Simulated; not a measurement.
Question: PbF2 (fluorite, Fm-3m) is relaxed with DFT-r²SCAN with PAW potentials. What lattice parameters of the conventional cell result?

Answer: a = 5.921 Å.

Question: Is it a metal or does it have a gap at this level?

Answer: A gap of 4.93 eV, indirect.

Measured, for comparison: a (Å) 5.940 [temperature not stated; as given in E. Cadelano, G. Cappellini, The European Physical Journal B (2011), arXiv:1107.5962] against 5.921. The calculation is for a static lattice.

Symmetry was held in the r²SCAN relaxation. Spin–orbit coupling is left out wherever it is not named.

Potentials: the later of the program's two PAW sets.
